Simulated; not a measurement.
# SiH3Cl (chlorosilane): a chain of runs

We compute a structure relaxation (singlet SiH3Cl, HF/3-21G), then vibrational wavenumbers (singlet SiH3Cl, HF/3-21G), then a single-point energy (singlet SiH3Cl, CCSD(T)/cc-pVDZ), then a single-point energy (doublet SiH3Cl+, UCCSD(T)/cc-pVDZ), then a structure relaxation (doublet SiH3Cl+, UHF/3-21G) of ClH3Si. 

The calculation is run with an electronic-structure code.

**Experimental background.**

From NIST CCCBDB, for the gas: dipole moment 1.31 D.

The runs below are set against these values where they give the same quantity.

## (1) The system as given

SiH3Cl has 5 atoms, charge 0, and is taken as a singlet. SMILES: `[SiH3]Cl`. All atoms were displaced at random from a relaxed shape. The run starts from this shape.

Bond lengths: Si1–Cl2 2.027 Å, Si1–H3 1.398 Å, Si1–H4 1.601 Å, Si1–H5 1.421 Å. Angles: Cl2–Si1–H3 107.3°, Cl2–Si1–H4 111.0°, Cl2–Si1–H5 113.3°, H3–Si1–H4 101.3°, H3–Si1–H5 112.5°, H4–Si1–H5 110.8°.

## (2) A structure relaxation at HF/3-21G (run 1)

molecule.yaml reads:

```yaml
crystal:
  periodic: [false, false, false]
  atoms:
    - symbol: Si
      position_ang: [-0.045483, 0.035572, -0.019250]
    - symbol: Cl
      position_ang: [1.856136, -0.534339, 0.388892]
    - symbol: H
      position_ang: [-0.865357, -0.516628, 0.969149]
    - symbol: H
      position_ang: [-0.596642, -0.699531, -1.330068]
    - symbol: H
      position_ang: [-0.199148, 1.443614, -0.129411]
basis:
  gaussian: {orbitals: 3-21G.json}
relax: {}
hamiltonian: {xc: hf}
```

The basis set 3-21G is read from a file made from the Basis Set Exchange's data (not shown).

Started as:

```console
$ dft run molecule.yaml --threads 1 --pin off --max-ram 2610MiB --events-out events.jsonl --progress --plain --runs-dir runs
```

Log, shortened:

```text
Warning: RAYON_NUM_THREADS=1 ignored (pool sized by the plan → 1); use --threads N
[...]
Functional definition: HF
  name "HF"
[...]
374 factors; integrals over basis functions are off by at most 2.8e-4 eV
[...]
mean field -20311.64074345 eV, -746.4390295973 hartree, gradient 3.1e-5 eV, S^2 0.000000; 0 other end points of the search recorded, 0 dependent functions left out
[...]
reference -20311.64074345 eV, -746.4390295973 hartree; 17, 17 occupied and 15, 15 virtual orbitals, 374 factors
relax step   1: F+E_penalty+E_count = -20311.64074345 eV  Δ(F+E_penalty+E_count) = +0.000e0 eV  max|allowed force component| = 3.119e0 eV/Å  Δτ_max = 0.0000 Å  (25 SCF iters, accepted)
[...]
relax step   4: F+E_penalty+E_count = -20312.15103093 eV  Δ(F+E_penalty+E_count) = -6.921e-4 eV  max|allowed force component| = 2.380e-2 eV/Å  Δτ_max = 0.0095 Å  (24 SCF iters, accepted)
[...]
relax step   5: F+E_penalty+E_count = -20312.15107512 eV  Δ(F+E_penalty+E_count) = -4.420e-5 eV  max|allowed force component| = 2.713e-3 eV/Å  Δτ_max = 0.0011 Å  (24 SCF iters, accepted)
374 factors; integrals over basis functions are off by at most 2.8e-4 eV
mean field -20312.15107512 eV, -746.4577839402 hartree, gradient 4.1e-6 eV, S^2 0.000000; 1 other end points of the search recorded, 0 dependent functions left out
[...]
reference -20312.15107512 eV, -746.4577839402 hartree; 17, 17 occupied and 15, 15 virtual orbitals, 374 factors
Total energy: -20312.15107512 eV, -746.4577839402 hartree
Atom 0 at    -0.140185    -0.010133    -0.057168 Å, force     0.002713    -0.000418     0.000243 eV/Å
Atom 1 at     1.943779    -0.550909     0.347615 Å, force     0.000366    -0.000071     0.000054 eV/Å
Atom 2 at    -0.944442    -0.513764     1.071388 Å, force    -0.001227     0.000039     0.000194 eV/Å
Atom 3 at    -0.515482    -0.656677    -1.328106 Å, force    -0.000989     0.000022    -0.000376 eV/Å
Atom 4 at    -0.194164     1.460172    -0.154418 Å, force    -0.000863     0.000428    -0.000115 eV/Å
Dipole moment:    -0.698978     0.181370    -0.135757 e Å
```

It took 1.5 s on 1 thread of Arm Neoverse V1, shared host; peak memory 0.086 GiB.

Step by step:

```csv
step,energy from the first frame kept (eV),largest force (eV/Å)
1,0.0000,4.3322
2,-0.4763,0.8990
3,-0.5096,0.1124
4,-0.5103,0.0249
5,-0.5103,0.0028
```

After the run. Bond lengths: Si1–Cl2 2.191 Å, Si1–H3 1.474 Å, Si1–H4 1.475 Å, Si1–H5 1.475 Å. Angles: Cl2–Si1–H3 107.0°, Cl2–Si1–H4 107.0°, Cl2–Si1–H5 107.0°, H3–Si1–H4 111.8°, H3–Si1–H5 111.8°, H4–Si1–H5 111.8°.

## (3) The harmonic vibrations at HF/3-21G (run 2)

molecule.yaml reads:

```yaml
basis:
  gaussian:
    orbitals: 3-21G.json
crystal:
  periodic: [false, false, false]
  atoms:
    - {symbol: Si, position_ang: [-0.140185, -0.010133, -0.057168]}
    - {symbol: Cl, position_ang: [1.943779, -0.550909, 0.347615]}
    - {symbol: H, position_ang: [-0.944442, -0.513764, 1.071388]}
    - {symbol: H, position_ang: [-0.515482, -0.656677, -1.328106]}
    - {symbol: H, position_ang: [-0.194164, 1.460172, -0.154418]}
phonons:
  temperatures:
    t_min: 200
    t_max: 1000
    t_step: 200
hamiltonian:
  xc: hf
```

The basis set 3-21G is read from a file made from the Basis Set Exchange's data (not shown).

Started as:

```console
$ dft run molecule.yaml --threads 1 --pin off --max-ram 2610MiB --events-out events.jsonl --progress --plain --runs-dir runs
```

Log, shortened:

```text
Warning: RAYON_NUM_THREADS=1 ignored (pool sized by the plan → 1); use --threads N
[... 2 set-up lines as earlier in the session ...]
[...]
374 factors; integrals over basis functions are off by at most 2.8e-4 eV
[...]
mean field -20312.15107495 eV, -746.4577839340 hartree, gradient 5.5e-5 eV, S^2 0.000000; 0 other end points of the search recorded, 0 dependent functions left out
[...]
reference -20312.15107495 eV, -746.4577839340 hartree; 17, 17 occupied and 15, 15 virtual orbitals, 374 factors
[...]
374 factors; integrals over basis functions are off by at most 2.8e-4 eV
[...]
mean field -20312.15100885 eV, -746.4577815048 hartree, gradient 9.3e-7 eV, S^2 0.000000; 0 other end points of the search recorded, 0 dependent functions left out
[...]
reference -20312.15100885 eV, -746.4577815048 hartree; 17, 17 occupied and 15, 15 virtual orbitals, 374 factors
[...]
374 factors; integrals over basis functions are off by at most 2.8e-4 eV
[...]
374 factors; integrals over basis functions are off by at most 2.8e-4 eV
mean field -20312.15106791 eV, -746.4577836753 hartree, gradient 2.7e-6 eV, S^2 0.000000; 0 other end points of the search recorded, 0 dependent functions left out
[...]
reference -20312.15106791 eV, -746.4577836753 hartree; 17, 17 occupied and 15, 15 virtual orbitals, 374 factors
Total energy: -20312.15107495 eV, -746.4577839340 hartree
Atom 0 at    -0.140185    -0.010133    -0.057168 Å, force     0.002724    -0.000413     0.000247 eV/Å
Atom 1 at     1.943779    -0.550909     0.347615 Å, force     0.000362    -0.000070     0.000053 eV/Å
Atom 2 at    -0.944442    -0.513764     1.071388 Å, force    -0.001230     0.000038     0.000195 eV/Å
Atom 3 at    -0.515482    -0.656677    -1.328106 Å, force    -0.000991     0.000019    -0.000380 eV/Å
Atom 4 at    -0.194164     1.460172    -0.154418 Å, force    -0.000864     0.000426    -0.000115 eV/Å
Dipole moment:    -0.698978     0.181370    -0.135757 e Å
Vibrations: 472.76 683.31 683.33 998.93 1008.32 1008.35 2346.41 2356.78 2356.83 cm⁻¹, zero-point energy 0.738638 eV
```

Run time: 4.5 s. Hardware: 1 thread of Arm Neoverse V1, shared host; peak memory 0.083 GiB.

## (4) A single-point energy at CCSD(T)/cc-pVDZ (run 3)

in.yaml reads:

```yaml
crystal:
  periodic: [false, false, false]
  atoms:
    - symbol: Si
      position_ang: [-0.140185, -0.010133, -0.057168]
    - symbol: Cl
      position_ang: [1.943779, -0.550909, 0.347615]
    - symbol: H
      position_ang: [-0.944442, -0.513764, 1.071388]
    - symbol: H
      position_ang: [-0.515482, -0.656677, -1.328106]
    - symbol: H
      position_ang: [-0.194164, 1.460172, -0.154418]
basis:
  gaussian: {orbitals: cc-pVDZ}
correlation: {method: ccsd_t}
scf: {omitted_lower_state_checks: [cluster_reference]}
output: {orbitals: {seedname: orbitals}}
```

Started as:

```console
$ dft run in.yaml --threads 1 --pin off --max-ram 2610MiB --events-out events.jsonl --progress --plain --runs-dir runs
```

Log, shortened:

```text
Warning: RAYON_NUM_THREADS=1 ignored (pool sized by the plan → 1); use --threads N
[... 2 set-up lines as earlier in the session ...]
[...]
505 factors; integrals over basis functions are off by at most 1.1e-3 eV
[...]
mean field -20414.50897493 eV, -750.2193673775 hartree, gradient 2.4e-6 eV, S^2 0.000000; 0 other end points of the search recorded, 0 dependent functions left out
10 core orbitals not correlated: weight in the atoms' cores, before any rotation towards them, 1.000 or more for the frozen orbitals, at most 0.000 for the correlated occupied ones
reference -20414.50897493 eV, -750.2193673775 hartree; 7, 7 occupied and 34, 34 virtual orbitals, 505 factors
second order -6.50190690 eV of doubles, -0.00000000 eV of singles
cycle   1  -7.21727653 eV  change   -7.2e-1 eV  update   6.0e-2
[...]
cycle   8  -7.46614131 eV  change   -7.8e-6 eV  update   1.0e-5
perturbative correction -0.14580320 eV, -0.0053581689 hartree
Total energy: -20422.12091944 eV, -750.4991011787 hartree
Checks for a lower state left out: cluster_reference
```

Run time: 0.58 s. Hardware: 1 thread of Arm Neoverse V1, shared host; peak memory 0.099 GiB.

## (5) The doublet cation: a single-point energy at UCCSD(T)/cc-pVDZ (run 4)

input.yaml reads:

```yaml
crystal:
  periodic: [false, false, false]
  atoms:
    - symbol: Si
      position_ang: [-0.140185, -0.010133, -0.057168]
    - symbol: Cl
      position_ang: [1.943779, -0.550909, 0.347615]
    - symbol: H
      position_ang: [-0.944442, -0.513764, 1.071388]
    - symbol: H
      position_ang: [-0.515482, -0.656677, -1.328106]
    - symbol: H
      position_ang: [-0.194164, 1.460172, -0.154418]
basis:
  gaussian: {orbitals: cc-pVDZ}
total_charge: 1
magnetization: {spin_polarized: true, initial_magnetization: 1}
correlation: {method: ccsd_t}
scf: {omitted_lower_state_checks: [cluster_reference]}
```

Started as:

```console
$ dft run input.yaml --threads 1 --pin off --max-ram 2610MiB --events-out events.jsonl --progress --plain --runs-dir runs
```

Log, shortened:

```text
Warning: RAYON_NUM_THREADS=1 ignored (pool sized by the plan → 1); use --threads N
[... 2 set-up lines as earlier in the session ...]
[...]
505 factors; integrals over basis functions are off by at most 1.1e-3 eV
[...]
mean field -20403.95302368 eV, -749.8314433243 hartree, gradient 9.2e-10 eV, S^2 0.758204; 10 other end points of the search recorded, 0 dependent functions left out
10 core orbitals not correlated: weight in the atoms' cores, before any rotation towards them, 1.000 or more for the frozen orbitals, at most 0.000 for the correlated occupied ones
reference -20403.95302368 eV, -749.8314433243 hartree; 7, 6 occupied and 34, 35 virtual orbitals, 505 factors
second order -5.67482075 eV of doubles, -0.00000000 eV of singles
cycle   1  -6.50384372 eV  change   -8.3e-1 eV  update   6.8e-2
[...]
cycle  11  -6.83004928 eV  change   -1.1e-6 eV  update   1.0e-5
perturbative correction -0.14132879 eV, -0.0051937372 hartree
Total energy: -20410.92440175 eV, -750.0876367430 hartree
Checks for a lower state left out: cluster_reference
```

It took 9 s on 1 thread of Arm Neoverse V1, shared host; peak memory 0.13 GiB.

## (6) The doublet cation: a geometry optimisation at UHF/3-21G (run 5)

in.yaml reads:

```yaml
crystal:
  periodic: [false, false, false]
  atoms:
    - {symbol: Si, position_ang: [-0.140185, -0.010133, -0.057168]}
    - {symbol: Cl, position_ang: [1.943779, -0.550909, 0.347615]}
    - {symbol: H, position_ang: [-0.944442, -0.513764, 1.071388]}
    - {symbol: H, position_ang: [-0.515482, -0.656677, -1.328106]}
    - {symbol: H, position_ang: [-0.194164, 1.460172, -0.154418]}
basis:
  gaussian:
    orbitals: 3-21G.json
total_charge: 1
magnetization:
  spin_polarized: true
  initial_magnetization: 1
hamiltonian:
  xc: hf
relax: {}
```

The basis set 3-21G is read from a file made from the Basis Set Exchange's data (not shown).

Started as:

```console
$ dft run in.yaml --threads 1 --pin off --max-ram 2610MiB --events-out events.jsonl --progress --plain --runs-dir runs
```

Log, shortened:

```text
Warning: RAYON_NUM_THREADS=1 ignored (pool sized by the plan → 1); use --threads N
[...]
[... 2 set-up lines as earlier in the session ...]
[...]
372 factors; integrals over basis functions are off by at most 2.8e-4 eV
[...]
mean field -20301.45647176 eV, -746.0647645156 hartree, gradient 2.4e-10 eV, S^2 0.753193; 2 other end points of the search recorded, 0 dependent functions left out
[...]
reference -20301.45647176 eV, -746.0647645156 hartree; 17, 16 occupied and 15, 16 virtual orbitals, 372 factors
relax step   1: F+E_penalty+E_count = -20301.45647176 eV  Δ(F+E_penalty+E_count) = +0.000e0 eV  max|allowed force component| = 4.148e0 eV/Å  Δτ_max = 0.0000 Å  (588 SCF iters, accepted)
[...]
relax step   5: F+E_penalty+E_count = -20302.22202702 eV  Δ(F+E_penalty+E_count) = -2.927e-3 eV  max|allowed force component| = 2.369e-2 eV/Å  Δτ_max = 0.0197 Å  (87 SCF iters, accepted)
[...]
relax step   6: F+E_penalty+E_count = -20302.22224142 eV  Δ(F+E_penalty+E_count) = -2.144e-4 eV  max|allowed force component| = 5.756e-3 eV/Å  Δτ_max = 0.0081 Å  (91 SCF iters, accepted)
372 factors; integrals over basis functions are off by at most 2.9e-4 eV
[...]
mean field -20302.22224142 eV, -746.0929060318 hartree, gradient 7.0e-10 eV, S^2 0.752188; 4 other end points of the search recorded, 0 dependent functions left out
[...]
reference -20302.22224142 eV, -746.0929060318 hartree; 17, 16 occupied and 15, 16 virtual orbitals, 372 factors
Total energy: -20302.22224142 eV, -746.0929060318 hartree
Atom 0 at    -0.441761     0.064620    -0.109150 Å, force    -0.000224    -0.003009     0.005756 eV/Å
Atom 1 at     2.180926    -0.600981     0.372213 Å, force     0.005465    -0.001893     0.001783 eV/Å
Atom 2 at    -0.954411    -0.538867     1.119517 Å, force     0.000273     0.002287    -0.004223 eV/Å
Atom 3 at    -0.483549    -0.693254    -1.358756 Å, force    -0.002740     0.000973    -0.001833 eV/Å
Atom 4 at    -0.151700     1.497171    -0.144513 Å, force    -0.002775     0.001641    -0.001484 eV/Å
Dipole moment:    -0.900154     0.227751    -0.163834 e Å
```

Run time: 4.8 s. Hardware: 1 thread of Arm Neoverse V1, shared host; peak memory 0.09 GiB.

Steps, from the record of the run:

```csv
step,energy from the first frame kept (eV),largest force (eV/Å)
1,0.0000,4.2872
2,-0.4575,1.7429
3,-0.7178,0.5738
4,-0.7626,0.2074
5,-0.7656,0.0263
6,-0.7658,0.0065
```

After the run. Bond lengths: Si1–H3 1.462 Å, Si1–H4 1.462 Å, Si1–H5 1.462 Å. Angles: H3–Si1–H4 119.6°, H3–Si1–H5 119.6°, H4–Si1–H5 119.5°. A long bond or contact: Si1–Cl2 2.748 Å.

## (7) Summary of results

| quantity | value |
| --- | --- |
| run 1, HF/3-21G: total energy at the end | -746.45778 Eh |
| run 1, HF/3-21G: dipole moment | 3.53 D |
| run 2, HF/3-21G: largest force on an atom | 0.003 eV/Å |
| run 2, HF/3-21G: lowest harmonic wavenumber | 473 cm⁻¹ |
| run 2, HF/3-21G: highest harmonic wavenumber | 2357 cm⁻¹ |
| run 2, HF/3-21G: zero-point energy | 71.3 kJ/mol |
| run 3, CCSD(T)/cc-pVDZ: total energy | -750.49910 Eh |
| run 3, CCSD(T)/cc-pVDZ: HOMO energy (Hartree–Fock orbitals) | -12.08 eV |
| run 3, CCSD(T)/cc-pVDZ: LUMO energy (Hartree–Fock orbitals) | 2.96 eV |
| run 3, CCSD(T)/cc-pVDZ: HOMO–LUMO gap (Hartree–Fock orbitals) | 15.04 eV |
| run 3, CCSD(T)/cc-pVDZ: correlation energy (10 core orbitals frozen) | -279.7 mEh |
| run 3, CCSD(T)/cc-pVDZ: (T) correction | -5.36 mEh |
| run 3, CCSD(T)/cc-pVDZ: T1 diagnostic | 0.009 |
| doublet cation, run 4: total energy | -750.08764 Eh |
| doublet cation, run 4: correlation energy (10 core orbitals frozen) | -256.2 mEh |
| doublet cation, run 4: (T) correction | -5.19 mEh |
| doublet cation, run 4: ⟨S²⟩ of the reference determinant | 0.758 |
| doublet cation, run 4: T1 diagnostic | 0.028 |
| doublet cation, run 5: total energy at the end | -746.09291 Eh |
| doublet cation, run 5: ⟨S²⟩ | 0.752 |
| vertical ionisation energy (to the doublet cation), CCSD(T)/cc-pVDZ | 11.197 eV |
| adiabatic ionisation energy (to the doublet cation, no zero-point term), HF/3-21G | 9.929 eV |

In words: At CCSD(T)/cc-pVDZ: the vertical ionisation energy comes to 11.20 eV (258 kcal/mol). At HF/3-21G: the adiabatic ionisation energy (to the doublet cation, no zero-point term) is 9.93 eV (229 kcal/mol). The optimisation (run 1, HF/3-21G) took 4 steps and changed the energy by -0.510 eV. All 9 modes (run 2, HF/3-21G) are real, so the shape is a minimum at this level. At HF/3-21G: The measured dipole moment is 1.31 D (NIST CCCBDB); the computed value is 2.22 D (169 %) too high. The triples (run 3, CCSD(T)/cc-pVDZ) make up 1.9 % of the correlation energy.
